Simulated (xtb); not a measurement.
xtb input (GFN2-xTB):

```bash
xtb mol.xyz --gfn 2 --sp --chrg 1 --uhf 0
```
mol.xyz:
```
2

Be    -0.00000000    -0.00000000    -0.26442914
H      0.00000000     0.00000000     1.05771656
```

Output:

```
-----------------------------------------------------------
     |                   =====================                   |
     |                           x T B                           |
     |                   =====================                   |
     |                         S. Grimme                         |
     |          Mulliken Center for Theoretical Chemistry        |
     |                    University of Bonn                     |
      -----------------------------------------------------------

   xtb is free software: you can redistribute it and/or modify it under
   the terms of the GNU Lesser General Public License as published by
   the Free Software Foundation, either version 3 of the License, or
   (at your option) any later version.

   xtb is distributed in the hope that it will be useful,
   but WITHOUT ANY WARRANTY; without even the implied warranty of
   MERCHANTABILITY or FITNESS FOR A PARTICULAR PURPOSE.  See the
   GNU Lesser General Public License for more details.

   Cite this work as:
   * C. Bannwarth, E. Caldeweyher, S. Ehlert, A. Hansen, P. Pracht,
     J. Seibert, S. Spicher, S. Grimme, WIREs Comput. Mol. Sci., 2020, 11,
     e01493. DOI: 10.1002/wcms.1493

   for GFN2-xTB:
   * C. Bannwarth, S. Ehlert and S. Grimme., J. Chem. Theory Comput., 2019,
     15, 1652-1671. DOI: 10.1021/acs.jctc.8b01176
   for GFN1-xTB:
   * S. Grimme, C. Bannwarth, P. Shushkov, J. Chem. Theory Comput., 2017,
     13, 1989-2009. DOI: 10.1021/acs.jctc.7b00118
   for GFN0-xTB:
   * P. Pracht, E. Caldeweyher, S. Ehlert, S. Grimme, ChemRxiv, 2019, preprint.
     DOI: 10.26434/chemrxiv.8326202.v1
   for GFN-FF:
   * S. Spicher and S. Grimme, Angew. Chem. Int. Ed., 2020, 59, 15665-15673.
     DOI: 10.1002/anie.202004239

   for ALPB and GBSA implicit solvation:
   * S. Ehlert, M. Stahn, S. Spicher, S. Grimme, J. Chem. Theory Comput.,
     2021, 17, 4250-4261. DOI: 10.1021/acs.jctc.1c00471

   for ddCOSMO and CPCM-X implicit solvation:
   * M. Stahn, S. Ehlert, S. Grimme, J. Phys. Chem. A,
     2023, XX, XXXX-XXXX. DOI: 10.1021/acs.jpca.3c04382

   for DFT-D4:
   * E. Caldeweyher, C. Bannwarth and S. Grimme, J. Chem. Phys., 2017,
     147, 034112. DOI: 10.1063/1.4993215
   * E. Caldeweyher, S. Ehlert, A. Hansen, H. Neugebauer, S. Spicher,
     C. Bannwarth and S. Grimme, J. Chem. Phys., 2019, 150, 154122.
     DOI: 10.1063/1.5090222
   * E. Caldeweyher, J.-M. Mewes, S. Ehlert and S. Grimme, Phys. Chem. Chem. Phys.
     2020, 22, 8499-8512. DOI: 10.1039/D0CP00502A

   for sTDA-xTB:
   * S. Grimme and C. Bannwarth, J. Chem. Phys., 2016, 145, 054103.
     DOI: 10.1063/1.4959605

   in the mass-spec context:
   * V. Asgeirsson, C. Bauer and S. Grimme, Chem. Sci., 2017, 8, 4879.
     DOI: 10.1039/c7sc00601b
   * J. Koopman and S. Grimme, ACS Omega 2019, 4, 12, 15120-15133.
     DOI: 10.1021/acsomega.9b02011

   for metadynamics refer to:
   * S. Grimme, J. Chem. Theory Comput., 2019, 155, 2847-2862
     DOI: 10.1021/acs.jctc.9b00143

   for SPH calculations refer to:
   * S. Spicher and S. Grimme, J. Chem. Theory Comput., 2021, 17, 1701-1714
     DOI: 10.1021/acs.jctc.0c01306

   for ONIOM refer to:
   * C. Plett, A. Katbashev, S. Ehlert, S. Grimme, M. Bursch,
     Phys. Chem. Chem. Phys., 2023, 25, 17860-17868. DOI: 10.1039/D3CP02178E

   for DIPRO refer to:
   * J. Kohn, N. Gildemeister, S. Grimme, D. Fazzi, A. Hansen,
     J. Chem. Phys., 2023, just accepted.

   for PTB refer to:
   * S. Grimme, M. Mueller, A. Hansen, J. Chem. Phys., 2023, 158, 124111.
     DOI: 10.1063/5.0137838

   with help from (in alphabetical order)
   P. Atkinson, C. Bannwarth, F. Bohle, G. Brandenburg, E. Caldeweyher
   M. Checinski, S. Dohm, S. Ehlert, S. Ehrlich, I. Gerasimov, C. Hölzer
   A. Katbashev, J. Kohn, J. Koopman, C. Lavigne, S. Lehtola, F. März, M. Müller,
   F. Musil, H. Neugebauer, J. Pisarek, C. Plett, P. Pracht, F. Pultar,
   J. Seibert, P. Shushkov, S. Spicher, M. Stahn, M. Steiner, T. Strunk,
   J. Stückrath, T. Rose, and J. Unsleber

   ID    Z sym.   atoms
    1    4 Be     1
    2    1 H      2

           -------------------------------------------------
          |                Calculation Setup                |
           -------------------------------------------------

           -------------------------------------------------
          |                 G F N 2 - x T B                 |
           -------------------------------------------------

        Reference                      10.1021/acs.jctc.8b01176
      * Hamiltonian:
        H0-scaling (s, p, d)           1.850000    2.230000    2.230000
        zeta-weighting                 0.500000
      * Dispersion:
        s8                             2.700000
        a1                             0.520000
        a2                             5.000000
        s9                             5.000000
      * Repulsion:
        kExp                           1.500000    1.000000
        rExp                           1.000000
      * Coulomb:
        alpha                          2.000000
        third order                    shell-resolved
        anisotropic                    true
        a3                             3.000000
        a5                             4.000000
        cn-shift                       1.200000
        cn-exp                         4.000000
        max-rad                        5.000000

          ...................................................
          :                      SETUP                      :
          :.................................................:
          :  # basis functions                   5          :
          :  # atomic orbitals                   5          :
          :  # shells                            3          :
          :  # electrons                         2          :
          :  max. iterations                   250          :
          :  Hamiltonian                  GFN2-xTB          :
          :  restarted?                      false          :
          :  GBSA solvation                  false          :
          :  PC potential                    false          :
          :  electronic temp.          300.0000000     K    :
          :  accuracy                    1.0000000          :
          :  -> integral cutoff          0.2500000E+02      :
          :  -> integral neglect         0.1000000E-07      :
          :  -> SCF convergence          0.1000000E-05 Eh   :
          :  -> wf. convergence          0.1000000E-03 e    :
          :  Broyden damping             0.4000000          :
          :  net charge                          1          :
          :  unpaired electrons                  0          :
          ...................................................

 iter      E             dE          RMSdq      gap      omega  full diag
   1     -0.2135331 -0.213533E+00  0.526E+01    0.16       0.0  T
   2     -0.5548411 -0.341308E+00  0.114E+01    3.88       1.0  T
   3     -0.6308882 -0.760471E-01  0.160E+01    2.33       1.0  T
   4     -0.6298535  0.103473E-02  0.172E+01    2.25       1.0  T
   5     -0.6375490 -0.769559E-02  0.341E+00    3.60       1.0  T
   6     -0.6375655 -0.164944E-04  0.487E-01    3.81       1.0  T
   7     -0.6375714 -0.581019E-05  0.162E-01    3.83       1.0  T
   8     -0.6375737 -0.232829E-05  0.102E-01    3.83       1.0  T
   9     -0.6375741 -0.392871E-06  0.359E-02    3.83       2.0  T
  10     -0.6375742 -0.823634E-07  0.115E-03    3.83      61.5  T
  11     -0.6375742 -0.117899E-09  0.445E-04    3.83     159.0  T
  12     -0.6375742 -0.102997E-10  0.106E-05    3.83    6648.6  T

   *** convergence criteria satisfied after 12 iterations ***

         #    Occupation            Energy/Eh            Energy/eV
      -------------------------------------------------------------
         1        2.0000           -0.8520304             -23.1849 (HOMO)
         2                         -0.7112950             -19.3553 (LUMO)
         3                         -0.7112950             -19.3553
         4                         -0.7090149             -19.2933
         5                          0.0138850               0.3778
      -------------------------------------------------------------
                  HL-Gap            0.1407354 Eh            3.8296 eV
             Fermi-level           -0.7816627 Eh          -21.2701 eV

 SCC (total)                   0 d,  0 h,  0 min,  0.002 sec
 SCC setup                      ...        0 min,  0.000 sec (  9.055%)
 Dispersion                     ...        0 min,  0.000 sec (  1.557%)
 classical contributions        ...        0 min,  0.000 sec (  0.968%)
 integral evaluation            ...        0 min,  0.000 sec (  6.077%)
 iterations                     ...        0 min,  0.001 sec ( 68.723%)
 molecular gradient             ...        0 min,  0.000 sec (  7.233%)
 printout                       ...        0 min,  0.000 sec (  5.686%)

         :::::::::::::::::::::::::::::::::::::::::::::::::::::
         ::                     SUMMARY                     ::
         :::::::::::::::::::::::::::::::::::::::::::::::::::::
         :: total energy              -0.631300494519 Eh    ::
         :: gradient norm              0.017898854238 Eh/a0 ::
         :: HOMO-LUMO gap              3.829605519908 eV    ::
         ::.................................................::
         :: SCC energy                -0.637574157431 Eh    ::
         :: -> isotropic ES            0.131783919072 Eh    ::
         :: -> anisotropic ES         -0.009275379559 Eh    ::
         :: -> anisotropic XC         -0.036069003675 Eh    ::
         :: -> dispersion             -0.000061142936 Eh    ::
         :: repulsion energy           0.006273662912 Eh    ::
         :: add. restraining           0.000000000000 Eh    ::
         :: total charge               1.000000000000 e     ::
         :::::::::::::::::::::::::::::::::::::::::::::::::::::

           -------------------------------------------------
          |                Property Printout                |
           -------------------------------------------------

    * Orbital Energies and Occupations

         #    Occupation            Energy/Eh            Energy/eV
      -------------------------------------------------------------
         1        2.0000           -0.8520304             -23.1849 (HOMO)
         2                         -0.7112950             -19.3553 (LUMO)
         3                         -0.7112950             -19.3553
         4                         -0.7090149             -19.2933
         5                          0.0138850               0.3778
      -------------------------------------------------------------
                  HL-Gap            0.1407354 Eh            3.8296 eV
             Fermi-level           -0.7816627 Eh          -21.2701 eV

     #   Z          covCN         q      C6AA      α(0)
     1   4 Be       0.880     0.719    53.452    21.925
     2   1 H        0.880     0.281     0.771     1.375

 Mol. C6AA /au·bohr⁶  :         64.575178
 Mol. C8AA /au·bohr⁸  :       2631.123858
 Mol. α(0) /au        :         23.299491

Wiberg/Mayer (AO) data.
largest (>0.10) Wiberg bond orders for each atom

 ---------------------------------------------------------------------------
     #   Z sym  total        # sym  WBO       # sym  WBO       # sym  WBO
 ---------------------------------------------------------------------------
     1   4 Be   0.921 --     2 H    0.921
     2   1 H    0.921 --     1 Be   0.921
 ---------------------------------------------------------------------------

Topologies differ in total number of bonds
Writing topology from bond orders to xtbtopo.mol

molecular dipole:
                 x           y           z       tot (Debye)
 q only:        0.000       0.000       0.202
Note: The following floating-point exceptions are signalling: IEEE_DENORMAL
normal termination of xtb
   full:       -0.000      -0.000      -1.760       4.473
molecular quadrupole (traceless):
                xx          xy          yy          xz          yz          zz
 q only:       -0.651       0.000      -0.651       0.000       0.000       1.301
  q+dip:       -2.002       0.000      -2.002       0.000       0.000       4.003
   full:       -0.328      -0.000      -0.328      -0.000      -0.000       0.655

           -------------------------------------------------
          | TOTAL ENERGY               -0.631300494519 Eh   |
          | GRADIENT NORM               0.017898854238 Eh/α |
          | HOMO-LUMO GAP               3.829605519908 eV   |
           -------------------------------------------------

------------------------------------------------------------------------
------------------------------------------------------------------------
 total:
 SCF:
```
